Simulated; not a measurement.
# AlHO (singlet): one geometry, many settings at distance Al1–O2 = 2.610 Å, part 2 of 3

Gaussian basis; the settings change from run to run. The steps go on from the part before.

### 4 MRCISD+Q(4,3)/6-31G

The input, in.yaml:

```yaml
crystal:
  periodic: [false, false, false]
  atoms:
    - {symbol: Al, position_ang: [0.000000, 0.000000, 0.347222]}
    - {symbol: O, position_ang: [0.000000, 0.000000, -2.262778]}
    - {symbol: H, position_ang: [0.000000, 0.000000, 1.915557]}
basis:
  gaussian: {orbitals: 6-31G}
correlation: {method: fic_mrcisd_q, electrons: outside_noble_gas, active_space: {window: {electrons: 4, orbitals: 3}, states: [{multiplicity: 1, weights: [0.5, 0.5]}], root: 0}}
accuracy: high
```

Command:

```sh
dft run in.yaml --threads 1 --pin off --events-out ev --progress --plain --max-ram 2393MiB
```

Log:

```text
Functional definition: HF
  name "HF"
  cite "Fock, Z. Phys. 61, 126 (1930) doi:10.1007/BF01340294"
  parent pbe
  exchange = exact_x
  correlation = 0
450 factors; integrals over basis functions are off by at most 3.8e-9 eV
mean field evaluation 1: about -8612.2769 eV, gradient 6.4e1 eV
mean field evaluation 2: about -8612.2768 eV, gradient 6.4e1 eV
mean field evaluation 4: about -8617.2150 eV, gradient 5.2e1 eV
mean field evaluation 8: about -8629.0689 eV, gradient 1.6e0 eV
mean field evaluation 16: about -8629.0752 eV, gradient 1.2e-5 eV
mean field evaluation 32: about -8622.1528 eV, gradient 6.3e-9 eV
mean field evaluation 64: about -8627.1282 eV, gradient 9.6e-7 eV
mean field evaluation 96: about -8624.9289 eV, gradient 1.9e1 eV
mean field evaluation 128: about -8627.1282 eV, gradient 3.5e-3 eV
mean field -8629.07520579 eV, -317.1126648155 hartree, gradient 1.8e-8 eV, S^2 0.000000; 11 other end points of the search recorded, 0 dependent functions left out; unrestricted orbitals would lower it
reference -8629.07520579 eV, -317.1126648155 hartree; 11, 11 occupied and 13, 13 virtual orbitals, 450 factors
state -8629.79381755 eV, -317.1390733105 hartree
state -8629.22944307 eV, -317.1183329310 hartree
contracted CI cycle   1: correlation 0.00000000 eV, 0.0000000000 hartree, residual 1.62e1 eV
contracted CI cycle   2: correlation -3.44156852 eV, -0.1264753103 hartree, residual 3.42e0 eV
contracted CI cycle   3: correlation -3.72240296 eV, -0.1367957858 hartree, residual 1.71e0 eV
contracted CI cycle   4: correlation -3.80748419 eV, -0.1399224631 hartree, residual 9.02e-1 eV
contracted CI cycle   5: correlation -3.84218938 eV, -0.1411978554 hartree, residual 6.10e-1 eV
contracted CI cycle   6: correlation -3.85203933 eV, -0.1415598342 hartree, residual 2.96e-1 eV
contracted CI cycle   7: correlation -3.85422396 eV, -0.1416401182 hartree, residual 1.26e-1 eV
contracted CI cycle   8: correlation -3.85477980 eV, -0.1416605446 hartree, residual 8.00e-2 eV
contracted CI cycle   9: correlation -3.85500693 eV, -0.1416688918 hartree, residual 5.16e-2 eV
contracted CI cycle  10: correlation -3.85509177 eV, -0.1416720093 hartree, residual 3.20e-2 eV
contracted CI cycle  11: correlation -3.85511667 eV, -0.1416729244 hartree, residual 1.53e-2 eV
contracted CI cycle  12: correlation -3.85512213 eV, -0.1416731252 hartree, residual 6.47e-3 eV
contracted CI cycle  13: correlation -3.85512337 eV, -0.1416731707 hartree, residual 3.45e-3 eV
contracted CI cycle  14: correlation -3.85512382 eV, -0.1416731872 hartree, residual 2.28e-3 eV
contracted CI cycle  15: correlation -3.85512399 eV, -0.1416731937 hartree, residual 1.42e-3 eV
contracted CI cycle  16: correlation -3.85512406 eV, -0.1416731962 hartree, residual 7.61e-4 eV
contracted CI cycle  17: correlation -3.85512408 eV, -0.1416731969 hartree, residual 4.05e-4 eV
contracted CI cycle  18: correlation -3.85512409 eV, -0.1416731970 hartree, residual 1.82e-4 eV
contracted CI cycle  19: correlation -3.85512409 eV, -0.1416731971 hartree, residual 7.58e-5 eV
contracted CI cycle  20: correlation -3.85512409 eV, -0.1416731971 hartree, residual 2.89e-5 eV
contracted CI cycle  21: correlation -3.85512409 eV, -0.1416731971 hartree, residual 1.07e-5 eV
contracted CI cycle  22: correlation -3.85512409 eV, -0.1416731971 hartree, residual 4.24e-6 eV
contracted CI cycle  23: correlation -3.85512409 eV, -0.1416731971 hartree, residual 1.61e-6 eV
contracted CI cycle  24: correlation -3.85512409 eV, -0.1416731971 hartree, residual 6.52e-7 eV
contracted CI cycle  25: correlation -3.85512409 eV, -0.1416731971 hartree, residual 2.94e-7 eV
contracted CI cycle  26: correlation -3.85512409 eV, -0.1416731971 hartree, residual 1.63e-7 eV
state -8629.79381755 eV, -317.1390733105 hartree; corrected -8634.35433553 eV, -317.3066692551 hartree
contracted CI cycle   1: correlation 0.00000000 eV, 0.0000000000 hartree, residual 1.62e1 eV
contracted CI cycle   2: correlation -3.36451391 eV, -0.1236436057 hartree, residual 3.17e0 eV
contracted CI cycle   3: correlation -3.60672367 eV, -0.1325446503 hartree, residual 1.48e0 eV
contracted CI cycle   4: correlation -3.66342829 eV, -0.1346285067 hartree, residual 6.18e-1 eV
contracted CI cycle   5: correlation -3.67856353 eV, -0.1351847162 hartree, residual 3.49e-1 eV
contracted CI cycle   6: correlation -3.68282845 eV, -0.1353414492 hartree, residual 1.99e-1 eV
contracted CI cycle   7: correlation -3.68413745 eV, -0.1353895541 hartree, residual 9.54e-2 eV
contracted CI cycle   8: correlation -3.68440392 eV, -0.1353993468 hartree, residual 4.05e-2 eV
contracted CI cycle   9: correlation -3.68444340 eV, -0.1354007976 hartree, residual 1.44e-2 eV
contracted CI cycle  10: correlation -3.68444810 eV, -0.1354009702 hartree, residual 4.70e-3 eV
contracted CI cycle  11: correlation -3.68444869 eV, -0.1354009918 hartree, residual 1.74e-3 eV
contracted CI cycle  12: correlation -3.68444877 eV, -0.1354009950 hartree, residual 7.79e-4 eV
contracted CI cycle  13: correlation -3.68444879 eV, -0.1354009956 hartree, residual 2.94e-4 eV
contracted CI cycle  14: correlation -3.68444879 eV, -0.1354009957 hartree, residual 1.06e-4 eV
contracted CI cycle  15: correlation -3.68444879 eV, -0.1354009957 hartree, residual 3.44e-5 eV
contracted CI cycle  16: correlation -3.68444879 eV, -0.1354009957 hartree, residual 1.21e-5 eV
contracted CI cycle  17: correlation -3.68444879 eV, -0.1354009957 hartree, residual 4.43e-6 eV
contracted CI cycle  18: correlation -3.68444879 eV, -0.1354009957 hartree, residual 2.05e-6 eV
contracted CI cycle  19: correlation -3.68444879 eV, -0.1354009957 hartree, residual 9.54e-7 eV
contracted CI cycle  20: correlation -3.68444879 eV, -0.1354009957 hartree, residual 6.01e-7 eV
contracted CI cycle  21: correlation -3.68444879 eV, -0.1354009957 hartree, residual 2.59e-7 eV
contracted CI cycle  22: correlation -3.68444879 eV, -0.1354009957 hartree, residual 8.91e-8 eV
state -8629.22944307 eV, -317.1183329310 hartree; corrected -8633.32453282 eV, -317.2688247036 hartree
state -8629.15151108 eV, -317.1154689831 hartree
state -8625.74568496 eV, -316.9903071818 hartree
contracted CI cycle   1: correlation 0.00000000 eV, 0.0000000000 hartree, residual 1.62e1 eV
contracted CI cycle   2: correlation -3.42011527 eV, -0.1256869178 hartree, residual 4.11e0 eV
contracted CI cycle   3: correlation -3.89413868 eV, -0.1431069569 hartree, residual 2.24e0 eV
contracted CI cycle   4: correlation -4.07075116 eV, -0.1495973460 hartree, residual 1.54e0 eV
contracted CI cycle   5: correlation -4.16286318 eV, -0.1529824001 hartree, residual 9.96e-1 eV
contracted CI cycle   6: correlation -4.19016694 eV, -0.1539857949 hartree, residual 6.11e-1 eV
contracted CI cycle   7: correlation -4.20302669 eV, -0.1544583818 hartree, residual 3.75e-1 eV
contracted CI cycle   8: correlation -4.20682444 eV, -0.1545979468 hartree, residual 1.88e-1 eV
contracted CI cycle   9: correlation -4.20779073 eV, -0.1546334573 hartree, residual 9.39e-2 eV
contracted CI cycle  10: correlation -4.20804597 eV, -0.1546428372 hartree, residual 4.33e-2 eV
contracted CI cycle  11: correlation -4.20809837 eV, -0.1546447627 hartree, residual 2.48e-2 eV
contracted CI cycle  12: correlation -4.20812654 eV, -0.1546457980 hartree, residual 1.92e-2 eV
contracted CI cycle  13: correlation -4.20813973 eV, -0.1546462825 hartree, residual 1.02e-2 eV
contracted CI cycle  14: correlation -4.20814289 eV, -0.1546463990 hartree, residual 5.06e-3 eV
contracted CI cycle  15: correlation -4.20814373 eV, -0.1546464298 hartree, residual 3.04e-3 eV
contracted CI cycle  16: correlation -4.20814405 eV, -0.1546464413 hartree, residual 1.94e-3 eV
contracted CI cycle  17: correlation -4.20814419 eV, -0.1546464468 hartree, residual 1.32e-3 eV
contracted CI cycle  18: correlation -4.20814425 eV, -0.1546464487 hartree, residual 7.42e-4 eV
contracted CI cycle  19: correlation -4.20814426 eV, -0.1546464492 hartree, residual 3.48e-4 eV
contracted CI cycle  20: correlation -4.20814426 eV, -0.1546464493 hartree, residual 1.42e-4 eV
contracted CI cycle  21: correlation -4.20814426 eV, -0.1546464493 hartree, residual 6.37e-5 eV
contracted CI cycle  22: correlation -4.20814426 eV, -0.1546464493 hartree, residual 2.87e-5 eV
contracted CI cycle  23: correlation -4.20814426 eV, -0.1546464494 hartree, residual 1.32e-5 eV
contracted CI cycle  24: correlation -4.20814426 eV, -0.1546464494 hartree, residual 5.31e-6 eV
contracted CI cycle  25: correlation -4.20814426 eV, -0.1546464494 hartree, residual 2.32e-6 eV
contracted CI cycle  26: correlation -4.20814426 eV, -0.1546464494 hartree, residual 1.14e-6 eV
contracted CI cycle  27: correlation -4.20814426 eV, -0.1546464494 hartree, residual 6.91e-7 eV
contracted CI cycle  28: correlation -4.20814426 eV, -0.1546464494 hartree, residual 3.73e-7 eV
contracted CI cycle  29: correlation -4.20814426 eV, -0.1546464494 hartree, residual 2.08e-7 eV
contracted CI cycle  30: correlation -4.20814426 eV, -0.1546464494 hartree, residual 1.35e-7 eV
contracted CI cycle  31: correlation -4.20814426 eV, -0.1546464494 hartree, residual 8.41e-8 eV
contracted CI cycle  32: correlation -4.20814426 eV, -0.1546464494 hartree, residual 4.75e-8 eV
state -8629.15151108 eV, -317.1154689831 hartree; corrected -8634.54355001 eV, -317.3136227590 hartree
contracted CI cycle   1: correlation 0.00000000 eV, 0.0000000000 hartree, residual 1.54e1 eV
contracted CI cycle   2: correlation -3.60548305 eV, -0.1324990580 hartree, residual 3.64e0 eV
contracted CI cycle   3: correlation -3.96848988 eV, -0.1458393132 hartree, residual 1.73e0 eV
contracted CI cycle   4: correlation -4.06348310 eV, -0.1493302494 hartree, residual 1.08e0 eV
contracted CI cycle   5: correlation -4.10530319 eV, -0.1508671095 hartree, residual 5.84e-1 eV
contracted CI cycle   6: correlation -4.11818952 eV, -0.1513406735 hartree, residual 3.59e-1 eV
contracted CI cycle   7: correlation -4.12375793 eV, -0.1515453089 hartree, residual 2.50e-1 eV
contracted CI cycle   8: correlation -4.12602727 eV, -0.1516287055 hartree, residual 1.45e-1 eV
contracted CI cycle   9: correlation -4.12686010 eV, -0.1516593113 hartree, residual 8.55e-2 eV
contracted CI cycle  10: correlation -4.12726740 eV, -0.1516742792 hartree, residual 9.44e-2 eV
contracted CI cycle  11: correlation -4.12864959 eV, -0.1517250738 hartree, residual 2.26e-1 eV
contracted CI cycle  12: correlation -4.13759492 eV, -0.1520538087 hartree, residual 5.97e-1 eV
contracted CI cycle  13: correlation -4.09795247 eV, -0.1505969757 hartree, residual 7.16e-1 eV
contracted CI cycle  14: correlation -4.10943646 eV, -0.1510190044 hartree, residual 3.06e-1 eV
contracted CI cycle  15: correlation -4.11253621 eV, -0.1511329183 hartree, residual 2.07e-1 eV
contracted CI cycle  16: correlation -4.11390594 eV, -0.1511832550 hartree, residual 1.07e-1 eV
contracted CI cycle  17: correlation -4.11423076 eV, -0.1511951916 hartree, residual 5.91e-2 eV
contracted CI cycle  18: correlation -4.11434558 eV, -0.1511994114 hartree, residual 3.54e-2 eV
contracted CI cycle  19: correlation -4.11439329 eV, -0.1512011647 hartree, residual 2.54e-2 eV
contracted CI cycle  20: correlation -4.11442416 eV, -0.1512022991 hartree, residual 2.52e-2 eV
contracted CI cycle  21: correlation -4.11448030 eV, -0.1512043623 hartree, residual 4.01e-2 eV
contracted CI cycle  22: correlation -4.11469117 eV, -0.1512121114 hartree, residual 8.20e-2 eV
contracted CI cycle  23: correlation -4.11607970 eV, -0.1512631389 hartree, residual 2.79e-1 eV
contracted CI cycle  24: correlation -4.11305310 eV, -0.1511519135 hartree, residual 1.75e-1 eV
contracted CI cycle  25: correlation -4.11368931 eV, -0.1511752939 hartree, residual 5.19e-2 eV
contracted CI cycle  26: correlation -4.11378053 eV, -0.1511786461 hartree, residual 2.92e-2 eV
contracted CI cycle  27: correlation -4.11381414 eV, -0.1511798810 hartree, residual 1.71e-2 eV
contracted CI cycle  28: correlation -4.11382408 eV, -0.1511802465 hartree, residual 9.22e-3 eV
contracted CI cycle  29: correlation -4.11382701 eV, -0.1511803543 hartree, residual 5.29e-3 eV
contracted CI cycle  30: correlation -4.11382832 eV, -0.1511804023 hartree, residual 4.34e-3 eV
contracted CI cycle  31: correlation -4.11382930 eV, -0.1511804384 hartree, residual 3.86e-3 eV
contracted CI cycle  32: correlation -4.11383015 eV, -0.1511804696 hartree, residual 4.27e-3 eV
contracted CI cycle  33: correlation -4.11383191 eV, -0.1511805342 hartree, residual 7.76e-3 eV
contracted CI cycle  34: correlation -4.11384393 eV, -0.1511809759 hartree, residual 2.52e-2 eV
contracted CI cycle  35: correlation -4.11377695 eV, -0.1511785146 hartree, residual 4.50e-2 eV
contracted CI cycle  36: correlation -4.11380827 eV, -0.1511796653 hartree, residual 1.20e-2 eV
contracted CI cycle  37: correlation -4.11381242 eV, -0.1511798180 hartree, residual 6.16e-3 eV
contracted CI cycle  38: correlation -4.11381362 eV, -0.1511798619 hartree, residual 3.24e-3 eV
contracted CI cycle  39: correlation -4.11381392 eV, -0.1511798729 hartree, residual 1.68e-3 eV
contracted CI cycle  40: correlation -4.11381400 eV, -0.1511798760 hartree, residual 8.77e-4 eV
contracted CI cycle  41: correlation -4.11381403 eV, -0.1511798770 hartree, residual 5.90e-4 eV
contracted CI cycle  42: correlation -4.11381404 eV, -0.1511798776 hartree, residual 5.44e-4 eV
contracted CI cycle  43: correlation -4.11381406 eV, -0.1511798783 hartree, residual 6.83e-4 eV
contracted CI cycle  44: correlation -4.11381410 eV, -0.1511798796 hartree, residual 9.60e-4 eV
contracted CI cycle  45: correlation -4.11381419 eV, -0.1511798832 hartree, residual 1.96e-3 eV
contracted CI cycle  46: correlation -4.11382494 eV, -0.1511802781 hartree, residual 8.95e-2 eV
contracted CI cycle  47: correlation -4.11381359 eV, -0.1511798611 hartree, residual 2.14e-3 eV
contracted CI cycle  48: correlation -4.11381371 eV, -0.1511798654 hartree, residual 9.05e-4 eV
contracted CI cycle  49: correlation -4.11381374 eV, -0.1511798664 hartree, residual 4.78e-4 eV
contracted CI cycle  50: correlation -4.11381374 eV, -0.1511798667 hartree, residual 2.75e-4 eV
contracted CI cycle  51: correlation -4.11381375 eV, -0.1511798668 hartree, residual 1.63e-4 eV
contracted CI cycle  52: correlation -4.11381375 eV, -0.1511798668 hartree, residual 1.09e-4 eV
contracted CI cycle  53: correlation -4.11381375 eV, -0.1511798668 hartree, residual 6.93e-5 eV
contracted CI cycle  54: correlation -4.11381375 eV, -0.1511798668 hartree, residual 7.51e-5 eV
contracted CI cycle  55: correlation -4.11381375 eV, -0.1511798669 hartree, residual 1.19e-4 eV
contracted CI cycle  56: correlation -4.11381375 eV, -0.1511798669 hartree, residual 2.84e-4 eV
contracted CI cycle  57: correlation -4.11381405 eV, -0.1511798779 hartree, residual 1.79e-2 eV
contracted CI cycle  58: correlation -4.11381374 eV, -0.1511798665 hartree, residual 3.07e-4 eV
contracted CI cycle  59: correlation -4.11381374 eV, -0.1511798666 hartree, residual 1.54e-4 eV
contracted CI cycle  60: correlation -4.11381374 eV, -0.1511798666 hartree, residual 8.29e-5 eV
contracted CI cycle  61: correlation -4.11381374 eV, -0.1511798666 hartree, residual 4.22e-5 eV
contracted CI cycle  62: correlation -4.11381374 eV, -0.1511798666 hartree, residual 2.40e-5 eV
contracted CI cycle  63: correlation -4.11381374 eV, -0.1511798666 hartree, residual 1.59e-5 eV
contracted CI cycle  64: correlation -4.11381374 eV, -0.1511798666 hartree, residual 1.24e-5 eV
contracted CI cycle  65: correlation -4.11381374 eV, -0.1511798666 hartree, residual 1.03e-5 eV
contracted CI cycle  66: correlation -4.11381374 eV, -0.1511798666 hartree, residual 1.30e-5 eV
contracted CI cycle  67: correlation -4.11381374 eV, -0.1511798666 hartree, residual 2.49e-5 eV
contracted CI cycle  68: correlation -4.11381374 eV, -0.1511798666 hartree, residual 7.22e-5 eV
contracted CI cycle  69: correlation -4.11381374 eV, -0.1511798666 hartree, residual 1.29e-4 eV
contracted CI cycle  70: correlation -4.11381374 eV, -0.1511798666 hartree, residual 2.94e-5 eV
contracted CI cycle  71: correlation -4.11381374 eV, -0.1511798666 hartree, residual 1.39e-5 eV
contracted CI cycle  72: correlation -4.11381374 eV, -0.1511798666 hartree, residual 7.51e-6 eV
contracted CI cycle  73: correlation -4.11381374 eV, -0.1511798666 hartree, residual 4.53e-6 eV
contracted CI cycle  74: correlation -4.11381374 eV, -0.1511798666 hartree, residual 2.47e-6 eV
contracted CI cycle  75: correlation -4.11381374 eV, -0.1511798666 hartree, residual 1.53e-6 eV
contracted CI cycle  76: correlation -4.11381374 eV, -0.1511798666 hartree, residual 1.46e-6 eV
contracted CI cycle  77: correlation -4.11381374 eV, -0.1511798666 hartree, residual 1.81e-6 eV
contracted CI cycle  78: correlation -4.11381374 eV, -0.1511798666 hartree, residual 3.10e-6 eV
contracted CI cycle  79: correlation -4.11381374 eV, -0.1511798666 hartree, residual 7.28e-6 eV
contracted CI cycle  80: correlation -4.11381374 eV, -0.1511798666 hartree, residual 4.69e-5 eV
contracted CI cycle  81: correlation -4.11381374 eV, -0.1511798666 hartree, residual 5.39e-6 eV
contracted CI cycle  82: correlation -4.11381374 eV, -0.1511798666 hartree, residual 2.25e-6 eV
contracted CI cycle  83: correlation -4.11381374 eV, -0.1511798666 hartree, residual 1.06e-6 eV
contracted CI cycle  84: correlation -4.11381374 eV, -0.1511798666 hartree, residual 5.68e-7 eV
contracted CI cycle  85: correlation -4.11381374 eV, -0.1511798666 hartree, residual 4.03e-7 eV
contracted CI cycle  86: correlation -4.11381374 eV, -0.1511798666 hartree, residual 2.92e-7 eV
contracted CI cycle  87: correlation -4.11381374 eV, -0.1511798666 hartree, residual 2.25e-7 eV
contracted CI cycle  88: correlation -4.11381374 eV, -0.1511798666 hartree, residual 2.20e-7 eV
contracted CI cycle  89: correlation -4.11381374 eV, -0.1511798666 hartree, residual 3.47e-7 eV
contracted CI cycle  90: correlation -4.11381374 eV, -0.1511798666 hartree, residual 7.10e-7 eV
contracted CI cycle  91: correlation -4.11381374 eV, -0.1511798666 hartree, residual 5.36e-6 eV
contracted CI cycle  92: correlation -4.11381374 eV, -0.1511798666 hartree, residual 1.04e-6 eV
contracted CI cycle  93: correlation -4.11381374 eV, -0.1511798666 hartree, residual 4.25e-7 eV
contracted CI cycle  94: correlation -4.11381374 eV, -0.1511798666 hartree, residual 2.27e-7 eV
contracted CI cycle  95: correlation -4.11381374 eV, -0.1511798666 hartree, residual 1.19e-7 eV
contracted CI cycle  96: correlation -4.11381374 eV, -0.1511798666 hartree, residual 6.57e-8 eV
contracted CI cycle  97: correlation -4.11381374 eV, -0.1511798666 hartree, residual 3.74e-8 eV
contracted CI cycle  98: correlation -4.11381374 eV, -0.1511798666 hartree, residual 2.76e-8 eV
state -8625.74568496 eV, -316.9903071818 hartree; corrected -8631.46878332 eV, -317.2006271672 hartree
state -8629.79381755 eV, -317.1390733105 hartree; corrected -8634.35433553 eV, -317.3066692551 hartree
state -8629.22944307 eV, -317.1183329310 hartree; corrected -8633.32453282 eV, -317.2688247036 hartree
1 active orbitals were swapped for others, from the solution at -8627.44858953 eV, -317.0528877706 hartree to that at -8629.51162479 eV, -317.1287029179 hartree; typed "places" are swapped only where nearly empty or full, and so, without "given_window_search", are "orbital_numbers", "shells" and a window whose orbitals a file names under [Active]
Total energy: -8634.35433553 eV, -317.3066692551 hartree
```

Wall time 3.3 s (1 thread of Arm Neoverse V1, shared host).

From the report: 5 determinants; active occupations (of the averaged states) 1.89, 1.48, 0.63.

### 5 BCCD on RHF/6-31G*

The input, in.yaml:

```yaml
crystal:
  periodic: [false, false, false]
  atoms:
    - {symbol: Al, position_ang: [0.000000, 0.000000, 0.347222]}
    - {symbol: O, position_ang: [0.000000, 0.000000, -2.262778]}
    - {symbol: H, position_ang: [0.000000, 0.000000, 1.915557]}
basis:
  gaussian: {orbitals: "6-31G*"}
magnetization: {spin_polarized: false}
hamiltonian: {pseudopotentials: {relativity: none}}
correlation: {method: bccd, electrons: outside_noble_gas}
```

Same command.

Log (excerpt; [...] marks lines left out):

```text
Functional definition: HF
  name "HF"
  cite "Fock, Z. Phys. 61, 126 (1930) doi:10.1007/BF01340294"
  parent pbe
[...]
322 factors; integrals over basis functions are off by at most 6.1e-4 eV
[...]
mean field -8629.42541826 eV, -317.1255348863 hartree, gradient 1.5e-6 eV, S^2 0.000000; 11 other end points of the search recorded, 0 dependent functions left out; unrestricted orbitals would lower it
[...]
reference -8629.42541826 eV, -317.1255348863 hartree; 5, 5 occupied and 25, 25 virtual orbitals, 322 factors
second order -5.21963291 eV of doubles, -0.00000000 eV of singles
cycle   1  -6.26698323 eV  change    3.0e-1 eV  update   1.3e-1
[...]
cycle  16  -6.34665151 eV  change   -1.7e-6 eV  update   2.8e-6
WARN: the results are in doubt because among natural orbitals full CI differs from the method by -0.894 eV
Total energy: -8635.77206977 eV, -317.3587700274 hartree
In doubt: among natural orbitals full CI differs from the method by -0.894 eV
```

Wall time 3.1 s (1 thread of Arm Neoverse V1, shared host).

From the report: correlation -6.3467 eV; largest double amplitude 0.22. Mind the lines of doubt at the end of the log.

[end of part 2 of 3]
